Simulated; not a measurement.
# H3O+ with COS: structure and interaction energy, part 2 of 4

Gaussian basis. The steps go on from the part before.

## Step 9: wB97M-V/def2-TZVPPD

The inputs:

ab/in.yaml

```yaml
crystal:
  periodic: [false, false, false]
  atoms:
    - {symbol: O, position_ang: [-0.063669, 0.198400, -1.548047]}
    - {symbol: H, position_ang: [0.475944, -0.407404, -2.082812]}
    - {symbol: H, position_ang: [-0.076425, -0.042430, -0.524730]}
    - {symbol: H, position_ang: [-0.949385, 0.307869, -1.932329]}
    - {symbol: O, position_ang: [-0.115172, -0.406859, 0.836341]}
    - {symbol: C, position_ang: [0.180421, -0.043936, 1.919512]}
    - {symbol: S, position_ang: [0.548385, 0.394259, 3.332064]}
basis:
  gaussian: {orbitals: "def2-TZVPPD.json"}
total_charge: 1
hamiltonian: {xc: {name: wB97M-V}}
```

a/in.yaml

```yaml
crystal:
  periodic: [false, false, false]
  atoms:
    - {symbol: O, position_ang: [-0.063669, 0.198400, -1.548047]}
    - {symbol: H, position_ang: [0.475944, -0.407404, -2.082812]}
    - {symbol: H, position_ang: [-0.076425, -0.042430, -0.524730]}
    - {symbol: H, position_ang: [-0.949385, 0.307869, -1.932329]}
basis:
  gaussian:
    orbitals: "def2-TZVPPD.json"
    ghost_atoms:
      - {symbol: O, position_ang: [-0.115172, -0.406859, 0.836341]}
      - {symbol: C, position_ang: [0.180421, -0.043936, 1.919512]}
      - {symbol: S, position_ang: [0.548385, 0.394259, 3.332064]}
total_charge: 1
hamiltonian: {xc: {name: wB97M-V}}
```

b/in.yaml

```yaml
crystal:
  periodic: [false, false, false]
  atoms:
    - {symbol: O, position_ang: [-0.115172, -0.406859, 0.836341]}
    - {symbol: C, position_ang: [0.180421, -0.043936, 1.919512]}
    - {symbol: S, position_ang: [0.548385, 0.394259, 3.332064]}
basis:
  gaussian:
    orbitals: "def2-TZVPPD.json"
    ghost_atoms:
      - {symbol: O, position_ang: [-0.063669, 0.198400, -1.548047]}
      - {symbol: H, position_ang: [0.475944, -0.407404, -2.082812]}
      - {symbol: H, position_ang: [-0.076425, -0.042430, -0.524730]}
      - {symbol: H, position_ang: [-0.949385, 0.307869, -1.932329]}
hamiltonian: {xc: {name: wB97M-V}}
```

The same command starts each run, in its folder.

On the command line:

```bash
> dft run in.yaml --threads 4 --pin off --events-out ev --progress --plain --max-ram 9574MiB
```

ab printed, shortened:

```text
Functional definition: wB97M-V
  name "wB97M-V"
  cite "Mardirossian & Head-Gordon, J. Chem. Phys. 144, 214110 (2016) doi:10.1063/1.4952647"
  cite "Becke, J. Chem. Phys. 107, 8554 (1997) doi:10.1063/1.475007"
  cite "Vydrov & Van Voorhis, J. Chem. Phys. 133, 244103 (2010) doi:10.1063/1.3521275"
  # Of w^i u^j: cxij and so on, Table III.
[...]
  gx(w, u) = 1 - cx + cx01*u + cx10*w
[...]
      + integral(e_c_pw_mod_opposite_spin*gos(b97_w_opposite, b97_u_opposite)) + vv10(b, c)
1037 factors; their error is unknown
286 factors; integrals over basis functions are off by at most 8.9e-5 eV
[...]
mean field -16008.23976401 eV, -588.2919605527 hartree, gradient 2.9e-5 eV, S^2 0.000000; 0 other end points of the search recorded, 0 dependent functions left out
reference -16008.23982749 eV, -588.2919628855 hartree; 20, 20 occupied and 199, 199 virtual orbitals, 1037 factors
Total energy: -16008.23982749 eV, -588.2919628855 hartree
```

Log of a, shortened:

```text
[... 5 set-up lines as earlier in the session ...]
  # Of w^i u^j: cxij and so on, Table III.
[...]
  gx(w, u) = 1 - cx + cx01*u + cx10*w
[...]
      + integral(e_c_pw_mod_opposite_spin*gos(b97_w_opposite, b97_u_opposite)) + vv10(b, c)
1014 factors; their error is unknown
280 factors; integrals over basis functions are off by at most 8.9e-5 eV
[...]
mean field -2087.19737473 eV, -76.7030887680 hartree, gradient 5.6e-5 eV, S^2 0.000000; 0 other end points of the search recorded, 0 dependent functions left out
reference -2087.19740453 eV, -76.7030898634 hartree; 5, 5 occupied and 214, 214 virtual orbitals, 1014 factors
Total energy: -2087.19740453 eV, -76.7030898634 hartree
```

Output in b, shortened:

```text
[... 5 set-up lines as earlier in the session ...]
  # Of w^i u^j: cxij and so on, Table III.
[...]
  gx(w, u) = 1 - cx + cx01*u + cx10*w
[...]
      + integral(e_c_pw_mod_opposite_spin*gos(b97_w_opposite, b97_u_opposite)) + vv10(b, c)
1014 factors; their error is unknown
286 factors; integrals over basis functions are off by at most 9.0e-5 eV
[...]
mean field -13920.01101144 eV, -511.5509693480 hartree, gradient 1.2e-5 eV, S^2 0.000000; 0 other end points of the search recorded, 0 dependent functions left out
reference -13920.01107404 eV, -511.5509716487 hartree; 15, 15 occupied and 204, 204 virtual orbitals, 1014 factors
Total energy: -13920.01107404 eV, -511.5509716487 hartree
```

Wall times: 6 s (ab), 3 s (a), 4.7 s (b) on 4 threads of Arm Neoverse V1, shared host; peak memory 0.63 GiB.

E(ab) − E(a) − E(b) = -99.51 kJ/mol.

## Step 10: B2PLYP/def2-TZVPPD

Each input of step 9 (ab, a, b) changes in the same lines:

```diff
-hamiltonian: {xc: {name: wB97M-V}}
+hamiltonian: {xc: {name: B2PLYP}}
```

Each run has its own folder and the same command.

On the command line:

```bash
> dft run in.yaml --threads 4 --pin off --events-out ev --progress --plain --max-ram 9574MiB
```

Output in ab, shortened:

```text
Functional definition: B2PLYP
  name "B2PLYP"
  cite "Grimme, J. Chem. Phys. 124, 034108 (2006) doi:10.1063/1.2148954"
[... 2 set-up lines as earlier in the session ...]
[...]
1292 factors; integrals over basis functions are off by at most 1.1e-3 eV
[...]
mean field -15996.39381735 eV, -587.8566300426 hartree, gradient 9.0e-6 eV, S^2 0.000000; 0 other end points of the search recorded, 0 dependent functions left out
8 core orbitals not correlated: weight in the atoms' cores, before any rotation towards them, 1.000 or more for the frozen orbitals, at most 0.000 for the correlated occupied ones
reference -15996.39398088 eV, -587.8566360521 hartree; 12, 12 occupied and 199, 199 virtual orbitals, 1292 factors
second order -27.04316438 eV of doubles, -0.00000000 eV of singles
Total energy: -16003.69563526 eV, -588.1249669014 hartree
```

a printed, shortened:

```text
[... 5 set-up lines as earlier in the session ...]
[...]
1298 factors; integrals over basis functions are off by at most 1.1e-3 eV
[...]
mean field -2084.45534244 eV, -76.6023209401 hartree, gradient 2.5e-6 eV, S^2 0.000000; 0 other end points of the search recorded, 0 dependent functions left out
1 core orbitals not correlated: weight in the atoms' cores, before any rotation towards them, 1.000 or more for the frozen orbitals, at most 0.000 for the correlated occupied ones
reference -2084.45542638 eV, -76.6023240249 hartree; 4, 4 occupied and 214, 214 virtual orbitals, 1298 factors
second order -8.27729647 eV of doubles, -0.00000000 eV of singles
Total energy: -2086.69029643 eV, -76.6844539843 hartree
```

b printed, shortened:

```text
[... 5 set-up lines as earlier in the session ...]
[...]
1300 factors; integrals over basis functions are off by at most 1.1e-3 eV
[...]
mean field -13910.92911422 eV, -511.2172157813 hartree, gradient 8.1e-6 eV, S^2 0.000000; 0 other end points of the search recorded, 0 dependent functions left out
7 core orbitals not correlated: weight in the atoms' cores, before any rotation towards them, 1.000 or more for the frozen orbitals, at most 0.000 for the correlated occupied ones
reference -13910.92925699 eV, -511.2172210278 hartree; 8, 8 occupied and 204, 204 virtual orbitals, 1300 factors
second order -18.73142747 eV of doubles, -0.00000000 eV of singles
Total energy: -13915.98674240 eV, -511.4030801887 hartree
```

Wall times: 3.5 s (ab), 2 s (a), 3 s (b) on 4 threads of Arm Neoverse V1, shared host.

E(ab) − E(a) − E(b) = -98.28 kJ/mol.

## Step 11: BLYP-D4/def2-TZVPPD

Each input of step 10 (ab, a, b) changes in the same lines:

```diff
-hamiltonian: {xc: {name: B2PLYP}}
+hamiltonian: {xc: {name: BLYP}, dispersion: d4}
```

Each run has its own folder and the same command.

On the command line:

```bash
> dft run in.yaml --threads 4 --pin off --events-out ev --progress --plain --max-ram 9574MiB
```

Log of ab, shortened:

```text
Functional definition: BLYP
  name "BLYP"
[... 2 set-up lines as earlier in the session ...]
[...]
1037 factors; their error is unknown
[...]
mean field -16009.85257158 eV, -588.3512301378 hartree, gradient 3.1e-5 eV, S^2 0.000000; 0 other end points of the search recorded, 0 dependent functions left out
reference -16009.85293324 eV, -588.3512434287 hartree; 20, 20 occupied and 199, 199 virtual orbitals, 1037 factors
Total energy: -16010.02623544 eV, -588.3576121669 hartree
```

Log of a, shortened:

```text
[... 4 set-up lines as earlier in the session ...]
[...]
1014 factors; their error is unknown
[...]
mean field -2087.63097677 eV, -76.7190233493 hartree, gradient 6.3e-6 eV, S^2 0.000000; 0 other end points of the search recorded, 0 dependent functions left out
reference -2087.63117044 eV, -76.7190304666 hartree; 5, 5 occupied and 214, 214 virtual orbitals, 1014 factors
Total energy: -2087.64439344 eV, -76.7195164026 hartree
```

Output in b, shortened:

```text
[... 4 set-up lines as earlier in the session ...]
[...]
1014 factors; their error is unknown
[...]
mean field -13921.20796649 eV, -511.5949566348 hartree, gradient 2.2e-5 eV, S^2 0.000000; 0 other end points of the search recorded, 0 dependent functions left out
reference -13921.20828025 eV, -511.5949681653 hartree; 15, 15 occupied and 204, 204 virtual orbitals, 1014 factors
Total energy: -13921.31702608 eV, -511.5989645007 hartree
```

Times: 1.6 s (ab), 1.1 s (a), 1.4 s (b) on 4 threads of Arm Neoverse V1, shared host.

E(ab) − E(a) − E(b) = -102.74 kJ/mol.

## Step 12: revPBE-D4/def2-TZVPPD

Each input of step 11 (ab, a, b) changes in the same lines:

```diff
-hamiltonian: {xc: {name: BLYP}, dispersion: d4}
+hamiltonian: {xc: {name: revPBE}, dispersion: d4}
```

One command serves all of them, each in its own folder.

On the command line:

```bash
> dft run in.yaml --threads 4 --pin off --events-out ev --progress --plain --max-ram 9574MiB
```

Log of ab, shortened:

```text
Functional definition: revPBE
  name "revPBE"
  cite "Zhang & Yang, Phys. Rev. Lett. 80, 890 (1998) doi:10.1103/PhysRevLett.80.890"
[... 1 set-up line as earlier in the session ...]
[...]
1037 factors; their error is unknown
[...]
mean field -16007.24517390 eV, -588.2554100404 hartree, gradient 2.2e-5 eV, S^2 0.000000; 0 other end points of the search recorded, 0 dependent functions left out
reference -16007.24523956 eV, -588.2554124532 hartree; 20, 20 occupied and 199, 199 virtual orbitals, 1037 factors
Total energy: -16007.50093848 eV, -588.2648092151 hartree
```

Log of a, shortened:

```text
[... 4 set-up lines as earlier in the session ...]
[...]
1014 factors; their error is unknown
[...]
mean field -2087.50462368 eV, -76.7143799587 hartree, gradient 6.3e-6 eV, S^2 0.000000; 0 other end points of the search recorded, 0 dependent functions left out
reference -2087.50465425 eV, -76.7143810821 hartree; 5, 5 occupied and 214, 214 virtual orbitals, 1014 factors
Total energy: -2087.53124015 eV, -76.7153580962 hartree
```

Output in b, shortened:

```text
[... 4 set-up lines as earlier in the session ...]
[...]
1014 factors; their error is unknown
[...]
mean field -13918.79953294 eV, -511.5064483342 hartree, gradient 6.2e-5 eV, S^2 0.000000; 0 other end points of the search recorded, 0 dependent functions left out
reference -13918.79959825 eV, -511.5064507346 hartree; 15, 15 occupied and 204, 204 virtual orbitals, 1014 factors
Total energy: -13918.95499204 eV, -511.5121613509 hartree
```

Times: 1.3 s (ab), 0.95 s (a), 1.4 s (b) on 4 threads of Arm Neoverse V1, shared host.

E(ab) − E(a) − E(b) = -97.90 kJ/mol.

## Step 13: B97M-V/def2-TZVPPD

The same edit goes into each in.yaml of step 12 (ab, a, b):

```diff
-hamiltonian: {xc: {name: revPBE}, dispersion: d4}
+hamiltonian: {xc: {name: B97M-V}}
```

Each run has its own folder and the same command.

On the command line:

```bash
> dft run in.yaml --threads 4 --pin off --events-out ev --progress --plain --max-ram 9574MiB
```

Log of ab, shortened:

```text
Functional definition: B97M-V
  name "B97M-V"
  cite "Mardirossian & Head-Gordon, J. Chem. Phys. 142, 074111 (2015) doi:10.1063/1.4907719"
[... 2 set-up lines as earlier in the session ...]
  # Of w^i u^j: cxij and so on, Table III.
[...]
  gx(w, u) = cx00 + cx01*u + cx02*u^2 + (cx10 + cx11*u)*w
[...]
  gos(w, u) = cos00 + cos01*u + cos03*u^3 + cos10*w + cos32*w^3*u^2
[...]
      + integral(e_c_pw_mod_opposite_spin*gos(b97_w_opposite, b97_u_opposite)) + vv10(b, c)
1037 factors; their error is unknown
[...]
mean field -16006.46472118 eV, -588.2267289319 hartree, gradient 5.5e-5 eV, S^2 0.000000; 0 other end points of the search recorded, 0 dependent functions left out
reference -16006.46479189 eV, -588.2267315303 hartree; 20, 20 occupied and 199, 199 virtual orbitals, 1037 factors
Total energy: -16006.46479189 eV, -588.2267315303 hartree
```

Output in a, shortened:

```text
[... 5 set-up lines as earlier in the session ...]
  # Of w^i u^j: cxij and so on, Table III.
[...]
  gx(w, u) = cx00 + cx01*u + cx02*u^2 + (cx10 + cx11*u)*w
[...]
  gos(w, u) = cos00 + cos01*u + cos03*u^3 + cos10*w + cos32*w^3*u^2
[...]
      + integral(e_c_pw_mod_opposite_spin*gos(b97_w_opposite, b97_u_opposite)) + vv10(b, c)
1014 factors; their error is unknown
[...]
mean field -2087.36352300 eV, -76.7091946045 hartree, gradient 3.0e-5 eV, S^2 0.000000; 0 other end points of the search recorded, 0 dependent functions left out
reference -2087.36355611 eV, -76.7091958212 hartree; 5, 5 occupied and 214, 214 virtual orbitals, 1014 factors
Total energy: -2087.36355611 eV, -76.7091958212 hartree
```

b printed, shortened:

```text
[... 5 set-up lines as earlier in the session ...]
  # Of w^i u^j: cxij and so on, Table III.
[...]
  gx(w, u) = cx00 + cx01*u + cx02*u^2 + (cx10 + cx11*u)*w
[...]
  gos(w, u) = cos00 + cos01*u + cos03*u^3 + cos10*w + cos32*w^3*u^2
[...]
      + integral(e_c_pw_mod_opposite_spin*gos(b97_w_opposite, b97_u_opposite)) + vv10(b, c)
1014 factors; their error is unknown
[...]
mean field -13918.09336389 eV, -511.4804971003 hartree, gradient 1.5e-5 eV, S^2 0.000000; 0 other end points of the search recorded, 0 dependent functions left out
reference -13918.09343616 eV, -511.4804997561 hartree; 15, 15 occupied and 204, 204 virtual orbitals, 1014 factors
Total energy: -13918.09343616 eV, -511.4804997561 hartree
```

They took 4.9 s (ab), 2.9 s (a), 4 s (b) on 4 threads of Arm Neoverse V1, shared host.

Interaction energy, ab − a − b: -97.24 kJ/mol.

## Step 14: HSE06-D4/def2-TZVPPD

Each input of step 13 (ab, a, b) changes in the same lines:

```diff
-hamiltonian: {xc: {name: B97M-V}}
+hamiltonian: {xc: hse06, dispersion: d4}
```

The same command starts each run, in its folder.

On the command line:

```bash
> dft run in.yaml --threads 4 --pin off --events-out ev --progress --plain --max-ram 9574MiB
```

Log of ab, shortened:

```text
Functional definition: HSE06
  name "HSE06"
  cite "Heyd, Scuseria & Ernzerhof, J. Chem. Phys. 118, 8207 (2003) doi:10.1063/1.1564060"
  cite "Krukau, Vydrov, Izmaylov & Scuseria, J. Chem. Phys. 125, 224106 (2006) doi:10.1063/1.2404663"
  cite "Heyd & Scuseria, J. Chem. Phys. 120, 7274 (2004) doi:10.1063/1.1668634"
  cite "Ernzerhof & Perdew, J. Chem. Phys. 109, 3313 (1998) doi:10.1063/1.476928"
[...]
1075 factors; their error is unknown
88 factors; integrals over basis functions are off by at most 4.7e-5 eV
[...]
mean field -16000.66833492 eV, -588.0137156657 hartree, gradient 1.3e-5 eV, S^2 0.000000; 0 other end points of the search recorded, 0 dependent functions left out
reference -16000.66838382 eV, -588.0137174627 hartree; 20, 20 occupied and 199, 199 virtual orbitals, 1075 factors
Total energy: -16000.72940475 eV, -588.0159599407 hartree
```

a printed, shortened:

```text
[... 6 set-up lines as earlier in the session ...]
[...]
1014 factors; their error is unknown
87 factors; integrals over basis functions are off by at most 3.7e-5 eV
[...]
mean field -2085.78322685 eV, -76.6511197922 hartree, gradient 3.1e-5 eV, S^2 0.000000; 0 other end points of the search recorded, 0 dependent functions left out
reference -2085.78325025 eV, -76.6511206520 hartree; 5, 5 occupied and 214, 214 virtual orbitals, 1014 factors
Total energy: -2085.78718926 eV, -76.6512654078 hartree
```

Log of b, shortened:

```text
[... 6 set-up lines as earlier in the session ...]
[...]
1052 factors; their error is unknown
86 factors; integrals over basis functions are off by at most 2.7e-5 eV
[...]
mean field -13913.82887919 eV, -511.3237801783 hartree, gradient 2.2e-5 eV, S^2 0.000000; 0 other end points of the search recorded, 0 dependent functions left out
reference -13913.82892745 eV, -511.3237819517 hartree; 15, 15 occupied and 204, 204 virtual orbitals, 1052 factors
Total energy: -13913.86511857 eV, -511.3251119509 hartree
```

Times: 1.8 s (ab), 1.2 s (a), 1.6 s (b) on 4 threads of Arm Neoverse V1, shared host.

E(ab) − E(a) − E(b) = -103.92 kJ/mol.

## Step 15: CCSD(T)/def2-TZVPPD

Each input of step 14 (ab, a, b) changes in the same lines:

```diff
-hamiltonian: {xc: hse06, dispersion: d4}
+correlation: {method: ccsd_t}
```

The same command starts each run, in its folder.

On the command line:

```bash
> dft run in.yaml --threads 4 --pin off --events-out ev --progress --plain --max-ram 9574MiB
```

Output in ab, shortened:

```text
Functional definition: HF
  name "HF"
  cite "Fock, Z. Phys. 61, 126 (1930) doi:10.1007/BF01340294"
[... 1 set-up line as earlier in the session ...]
[...]
1292 factors; integrals over basis functions are off by at most 1.1e-3 eV
[...]
mean field -15965.09307501 eV, -586.7063489780 hartree, gradient 1.6e-6 eV, S^2 0.000000; 0 other end points of the search recorded, 0 dependent functions left out
8 core orbitals not correlated: weight in the atoms' cores, before any rotation towards them, 1.000 or more for the frozen orbitals, at most 0.000 for the correlated occupied ones
reference -15965.09307501 eV, -586.7063489780 hartree; 12, 12 occupied and 199, 199 virtual orbitals, 1292 factors
second order -22.07933053 eV of doubles, -0.00000000 eV of singles
cycle   1  -21.61356244 eV  change    4.7e-1 eV  update   1.3e-1
[...]
cycle   9  -22.35309398 eV  change   -2.4e-5 eV  update   2.5e-5
perturbative correction -1.08120166 eV, -0.0397334282 hartree
Total energy: -15988.52737065 eV, -587.5675434584 hartree
```

Log of a, shortened:

```text
[... 4 set-up lines as earlier in the session ...]
[...]
1298 factors; integrals over basis functions are off by at most 1.1e-3 eV
[...]
mean field -2077.24154396 eV, -76.3372187358 hartree, gradient 7.6e-7 eV, S^2 0.000000; 0 other end points of the search recorded, 0 dependent functions left out
1 core orbitals not correlated: weight in the atoms' cores, before any rotation towards them, 1.000 or more for the frozen orbitals, at most 0.000 for the correlated occupied ones
reference -2077.24154396 eV, -76.3372187358 hartree; 4, 4 occupied and 214, 214 virtual orbitals, 1298 factors
second order -7.02544864 eV of doubles, -0.00000000 eV of singles
cycle   1  -7.10605061 eV  change   -8.1e-2 eV  update   3.7e-2
[...]
cycle   8  -7.25404514 eV  change    1.3e-6 eV  update   9.3e-6
perturbative correction -0.19303816 eV, -0.0070940215 hartree
Total energy: -2084.68862726 eV, -76.6108939992 hartree
```

Output in b, shortened:

```text
[... 4 set-up lines as earlier in the session ...]
[...]
1300 factors; integrals over basis functions are off by at most 1.1e-3 eV
[...]
mean field -13886.93814887 eV, -510.3355640663 hartree, gradient 1.4e-6 eV, S^2 0.000000; 0 other end points of the search recorded, 0 dependent functions left out
7 core orbitals not correlated: weight in the atoms' cores, before any rotation towards them, 1.000 or more for the frozen orbitals, at most 0.000 for the correlated occupied ones
reference -13886.93814887 eV, -510.3355640663 hartree; 8, 8 occupied and 204, 204 virtual orbitals, 1300 factors
second order -15.00226218 eV of doubles, -0.00000000 eV of singles
cycle   1  -14.42292528 eV  change    5.8e-1 eV  update   1.3e-1
[...]
cycle   9  -15.04246584 eV  change   -1.0e-5 eV  update   1.6e-5
perturbative correction -0.87619403 eV, -0.0321995369 hartree
Total energy: -13902.85680874 eV, -510.9205640265 hartree
```

Wall times: 51 s (ab), 12 s (a), 25 s (b) on 4 threads of Arm Neoverse V1, shared host; peak memory 3.4 GiB.

E(ab) − E(a) − E(b) = -94.74 kJ/mol.

(Part 2 of 4 ends here.)
